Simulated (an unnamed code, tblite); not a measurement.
# The cluster Ru₃H: which spin state is lowest

Is the doublet the ground state of the cluster Ru₃H? Other spin states are computed and compared level by level.

Method: as each input shows; program: unnamed code, Gaussian basis.

Levels to be run: quartet, relaxed (GFN1-xTB, GFN2-xTB, PBE0-D4/def2-TZVP, PBE-D4/def2-TZVP, r2SCAN-D4/def2-TZVP, B3LYP-D4/def2-TZVP, r2SCAN0-D4/def2-TZVP, B97M-V/def2-TZVP, r2SCANh-D4/def2-TZVP, CAM-B3LYP-D4/def2-TZVP, CCSD(T)/def2-TZVP, RPA/def2-TZVP); the doublet's energies come from earlier runs.

2 further runs of the same task are left out: 1 for a known fault of the program, 1 that didn't finish.

## Step 1: The geometry

The geometry is that of the doublet, from an earlier relaxation (PBE0-D4/def2-TZVP). At that level it is the lowest of the isomers that a small search found.

4 atoms, charge 0, spin multiplicity 2.

Atoms are counted from 1 here; the program's logs count them from 0.

Bond lengths: Ru1–Ru2 2.470 Å, Ru1–Ru3 2.218 Å, Ru1–H4 1.565 Å, Ru2–Ru3 2.594 Å. Angles: Ru2–Ru1–Ru3 66.9°, Ru2–Ru1–H4 102.3°, Ru3–Ru1–H4 93.9°, Ru1–Ru2–Ru3 51.9°, Ru1–Ru3–Ru2 61.2°.

Ru takes a core potential in the def2 sets. No spin-orbit coupling is included.

## Step 2: Relaxing the quartet

File in.yaml:

```yaml
crystal:
  periodic: [false, false, false]
  atoms:
    - {symbol: Ru, position_ang: [0.208788, 0.155718, -0.953953]}
    - {symbol: Ru, position_ang: [1.378223, -0.300354, 1.173874]}
    - {symbol: Ru, position_ang: [-0.900558, -1.240620, 0.365562]}
    - {symbol: H, position_ang: [-0.686453, 1.385246, -0.585484]}
basis:
  gaussian: {orbitals: def2-TZVP}
magnetization: {spin_polarized: true, initial_magnetization: 3}
hamiltonian: {xc: pbe0, dispersion: d4}
scf: {lower_state_search: "off"}
output: {orbitals: {seedname: orbitals}}
relax: {f_tol: 0.02, max_steps: 100}
```

Started as:

```bash
$ dft run in.yaml --threads 4 --pin off --events-out ev --progress --plain --max-ram 3916MiB
```

Output, shortened:

```text
Functional definition: PBE0
  name "PBE0"
  cite "Adamo & Barone, J. Chem. Phys. 110, 6158 (1999) doi:10.1063/1.478522"
  cite "Perdew, Burke & Ernzerhof, Phys. Rev. Lett. 77, 3865 (1996) doi:10.1103/PhysRevLett.77.3865"
  parent pbe
[...]
1288 factors; integrals over basis functions are off by at most 2.7e-4 eV
[...]
mean field -7758.59404117 eV, -285.1230720490 hartree, gradient 2.9e-6 eV, S^2 5.009120; 0 other end points of the search recorded, 0 dependent functions left out
[...]
reference -7758.59407586 eV, -285.1230733240 hartree; 26, 23 occupied and 100, 103 virtual orbitals, 1288 factors
relax step   1: F+E_penalty+E_count = -7758.75222106 eV  Δ(F+E_penalty+E_count) = +0.000e0 eV  max|allowed force component| = 9.041e-1 eV/Å  Δτ_max = 0.0000 Å  (182 SCF iters, accepted)
[...]
relax step   3: F+E_penalty+E_count = -7758.91949101 eV  Δ(F+E_penalty+E_count) = -5.457e-2 eV  max|allowed force component| = 6.962e-1 eV/Å  Δτ_max = 0.0425 Å  (107 SCF iters, accepted)
[...]
relax step   5: F+E_penalty+E_count = -7758.75335690 eV  Δ(F+E_penalty+E_count) = +3.963e-1 eV  max|allowed force component| = 4.303e0 eV/Å  Δτ_max = 0.1984 Å  (111 SCF iters, rejected (line search))
[...]
relax step   7: F+E_penalty+E_count = -7759.23901631 eV  Δ(F+E_penalty+E_count) = -5.783e-5 eV  max|allowed force component| = 3.170e-1 eV/Å  Δτ_max = 0.0978 Å  (73 SCF iters, accepted)
[...]
relax step   9: F+E_penalty+E_count = -7759.24823784 eV  Δ(F+E_penalty+E_count) = -8.587e-4 eV  max|allowed force component| = 6.319e-2 eV/Å  Δτ_max = 0.0246 Å  (71 SCF iters, accepted)
[...]
relax step  10: F+E_penalty+E_count = -7759.24858107 eV  Δ(F+E_penalty+E_count) = -3.432e-4 eV  max|allowed force component| = 1.388e-2 eV/Å  Δτ_max = 0.0162 Å  (64 SCF iters, accepted)
[...]
relax step  11: F+E_penalty+E_count = -7759.24871150 eV  Δ(F+E_penalty+E_count) = -1.304e-4 eV  max|allowed force component| = 6.005e-3 eV/Å  Δτ_max = 0.0071 Å  (65 SCF iters, accepted)
Total energy: -7759.24874666 eV, -285.1471320321 hartree
Atom 0 at     0.374738     0.364761    -1.046973 Å, force    -0.003826    -0.001423     0.002601 eV/Å
Atom 1 at     1.236587    -0.509154     1.125357 Å, force     0.005348     0.000463     0.002585 eV/Å
Atom 2 at    -0.801948    -1.165114     0.577993 Å, force    -0.002187     0.005121    -0.006005 eV/Å
Atom 3 at    -0.809376     1.309497    -0.656377 Å, force     0.000665    -0.004161     0.000820 eV/Å
Dipole moment:     0.153888    -0.129548    -0.045294 e Å
Checks for a lower state left out: stability, starts, cluster_reference, orbital_swaps, neighbouring_geometries, increment
```

Wall time 42 s (4 threads of Arm Neoverse V2, shared host).

The steps of the relaxation: (the energy doesn't fall at every step)

```
step  energy from step 1 (eV)  largest force component (eV/Å)
   1                   0.0000                          0.9041
   2                  -0.1127                          0.4827
   3                  -0.1673                          0.6962
   4                  -0.3974                          0.4618
   5                  -0.0011                          4.3029
   6                  -0.4867                          0.2719
   7                  -0.4868                          0.3170
   8                  -0.4952                          0.0994
   9                  -0.4960                          0.0632
  10                  -0.4964                          0.0139
  11                  -0.4965                          0.0060
```

The force was under the threshold of 0.02 eV/Å already at step 10, but the program went on to step 11.

Close pairs (by a distance rule), those that changed most:

```
   bond  before (Å)  after (Å)  change (Å)
Ru2–Ru3       2.594      2.210      -0.384
Ru1–Ru3       2.218      2.523      +0.305
Ru1–Ru2       2.470      2.495      +0.025
 Ru1–H4       1.565      1.564      -0.001
```

## Step 3: Quartet, GFN1-xTB

Tight binding, by tblite at 300 K electronic temperature and without a spin-polarisation term:

```python
tblite.interface.Calculator('GFN1-xTB', numbers, positions, charge=0, uhf=3).singlepoint()
```

Energy -288.9008 eV.

## Step 4: Quartet, GFN2-xTB

Tight binding, by tblite at 300 K electronic temperature and without a spin-polarisation term:

```python
tblite.interface.Calculator('GFN2-xTB', numbers, positions, charge=0, uhf=3).singlepoint()
```

Energy -263.8351 eV.

## Step 5: Quartet, PBE0-D4/def2-TZVP

start.molden holds the orbitals of an earlier run on this state, given as this run's starting guess.

File in.yaml:

```yaml
crystal:
  periodic: [false, false, false]
  atoms:
    - {symbol: Ru, position_ang: [0.374738, 0.364761, -1.046973]}
    - {symbol: Ru, position_ang: [1.236587, -0.509154, 1.125357]}
    - {symbol: Ru, position_ang: [-0.801948, -1.165114, 0.577993]}
    - {symbol: H, position_ang: [-0.809376, 1.309497, -0.656377]}
basis:
  gaussian: {orbitals: def2-TZVP, initial_orbitals: start.molden}
magnetization: {spin_polarized: true, initial_magnetization: 3}
hamiltonian: {xc: pbe0, dispersion: d4}
output: {orbitals: {seedname: orbitals}}
```

The command is unchanged.

Output, shortened:

```text
Functional definition: PBE0
  name "PBE0"
  cite "Adamo & Barone, J. Chem. Phys. 110, 6158 (1999) doi:10.1063/1.478522"
  cite "Perdew, Burke & Ernzerhof, Phys. Rev. Lett. 77, 3865 (1996) doi:10.1103/PhysRevLett.77.3865"
  parent pbe
[...]
1178 factors; their error is unknown
[...]
mean field -7759.08993291 eV, -285.1412957345 hartree, gradient 3.9e-6 eV, S^2 5.153845; 15 other end points of the search recorded, 0 dependent functions left out
reference -7759.08996810 eV, -285.1412970277 hartree; 26, 23 occupied and 100, 103 virtual orbitals, 1178 factors
Total energy: -7759.24807447 eV, -285.1471073295 hartree
```

It took 56 s on 4 threads of Arm Neoverse V2, shared host; peak memory 0.6 GiB.

HOMO -4.82 eV, LUMO -2.20 eV (over both spins); ⟨S²⟩ 5.154 (pure: 3.75). Doubts: spin contamination.

## Step 6: Quartet, PBE-D4/def2-TZVP

Changes to in.yaml since step 5:

```diff
@@ -10,3 +10,4 @@
 magnetization: {spin_polarized: true, initial_magnetization: 3}
-hamiltonian: {xc: pbe0, dispersion: d4}
+hamiltonian: {xc: pbe, dispersion: d4}
+scf: {omitted_lower_state_checks: [starts]}
 output: {orbitals: {seedname: orbitals}}
```

Same command.

Output:

```text
Functional definition: PBE
  name "PBE"
  cite "Perdew, Burke & Ernzerhof, Phys. Rev. Lett. 77, 3865 (1996) doi:10.1103/PhysRevLett.77.3865"
  parent pbe
  parameter kappa = 0.804
  parameter beta = 0.06672455060314922
  exchange = pbe_x(kappa = kappa, mu = beta*pi^2/3)
  correlation = pbe_c(beta = beta)
these checks for a lower state are left out or cut short: starts
1106 factors; their error is unknown
mean field evaluation 1: about -7763.3009 eV, gradient 4.6e0 eV
mean field evaluation 2: about -7763.7602 eV, gradient 1.5e0 eV
mean field evaluation 4: about -7763.8532 eV, gradient 2.0e-1 eV
mean field evaluation 8: about -7763.8489 eV, gradient 1.1e-3 eV
mean field -7763.84886228 eV, -285.3161831631 hartree, gradient 8.4e-6 eV, S^2 4.722795; 0 other end points of the search recorded, 0 dependent functions left out
reference -7763.84890785 eV, -285.3161848376 hartree; 26, 23 occupied and 100, 103 virtual orbitals, 1106 factors
Total energy: -7764.03602968 eV, -285.3230614381 hartree
Checks for a lower state left out: starts
```

Wall time 2.8 s (4 threads of Arm Neoverse V2, shared host).

Report: HOMO -3.94 eV, LUMO -3.50 eV (over both spins); ⟨S²⟩ 4.723 (pure: 3.75). Doubts: spin contamination.

## Step 7: Quartet, r2SCAN-D4/def2-TZVP

Changes to in.yaml since step 6:

```diff
@@ -10,3 +10,3 @@
 magnetization: {spin_polarized: true, initial_magnetization: 3}
-hamiltonian: {xc: pbe, dispersion: d4}
+hamiltonian: {xc: r2scan, dispersion: d4}
 scf: {omitted_lower_state_checks: [starts]}
```

The command is unchanged.

Output:

```text
Functional definition: r2SCAN
  name "r2SCAN"
  cite "Furness, Kaplan, Ning, Perdew & Sun, J. Phys. Chem. Lett. 11, 8208 (2020) doi:10.1021/acs.jpclett.0c02405"
  cite "Furness, Kaplan, Ning, Perdew & Sun, J. Phys. Chem. Lett. 11, 9248 (2020) doi:10.1021/acs.jpclett.0c03077"
  parent r2scan
  parameter k0 = 0.174
  parameter k1 = 0.065
  parameter a1 = 4.9479
  exchange = r2scan_x(k0 = k0, k1 = k1, a1 = a1)
  correlation = r2scan_c
these checks for a lower state are left out or cut short: starts
1106 factors; their error is unknown
mean field evaluation 1: about -7764.1325 eV, gradient 3.5e0 eV
mean field evaluation 2: about -7764.2962 eV, gradient 3.1e-1 eV
mean field evaluation 4: about -7764.3052 eV, gradient 1.3e-1 eV
mean field evaluation 8: about -7764.3056 eV, gradient 2.9e-4 eV
mean field -7764.30564950 eV, -285.3329697836 hartree, gradient 8.6e-6 eV, S^2 5.045358; 0 other end points of the search recorded, 0 dependent functions left out
reference -7764.30568209 eV, -285.3329709813 hartree; 26, 23 occupied and 100, 103 virtual orbitals, 1106 factors
Total energy: -7764.33972974 eV, -285.3342222095 hartree
Checks for a lower state left out: starts
```

Run time: 15 s. Hardware: 4 threads of Arm Neoverse V2, shared host.

From the report: HOMO -3.94 eV, LUMO -2.91 eV (over both spins); ⟨S²⟩ 5.045 (pure: 3.75). Doubts: spin contamination.

## Step 8: Quartet, B3LYP-D4/def2-TZVP

Changes to in.yaml since step 7:

```diff
@@ -10,3 +10,3 @@
 magnetization: {spin_polarized: true, initial_magnetization: 3}
-hamiltonian: {xc: r2scan, dispersion: d4}
+hamiltonian: {xc: {name: B3LYP}, dispersion: d4}
 scf: {omitted_lower_state_checks: [starts]}
```

Same command.

Output, shortened:

```text
Functional definition: B3LYP
  name "B3LYP"
  cite "Stephens, Devlin, Chabalowski & Frisch, J. Phys. Chem. 98, 11623 (1994) doi:10.1021/j100096a001"
  cite "Becke, Phys. Rev. A 38, 3098 (1988) doi:10.1103/PhysRevA.38.3098"
  cite "Lee, Yang & Parr, Phys. Rev. B 37, 785 (1988) doi:10.1103/PhysRevB.37.785"
  cite "Vosko, Wilk & Nusair, Can. J. Phys. 58, 1200 (1980) doi:10.1139/p80-159"
[...]
1178 factors; their error is unknown
[...]
mean field -7763.06394021 eV, -285.2873378089 hartree, gradient 4.6e-6 eV, S^2 4.982776; 0 other end points of the search recorded, 0 dependent functions left out
reference -7763.06416051 eV, -285.2873459049 hartree; 26, 23 occupied and 100, 103 virtual orbitals, 1178 factors
Total energy: -7763.37750100 eV, -285.2988609554 hartree
Checks for a lower state left out: starts
```

Run time: 8 s. Hardware: 4 threads of Arm Neoverse V2, shared host; peak memory 0.58 GiB.

Report: HOMO -4.71 eV, LUMO -2.42 eV (over both spins); ⟨S²⟩ 4.983 (pure: 3.75). Doubts: spin contamination.

(Continued in part 2 of 2.)
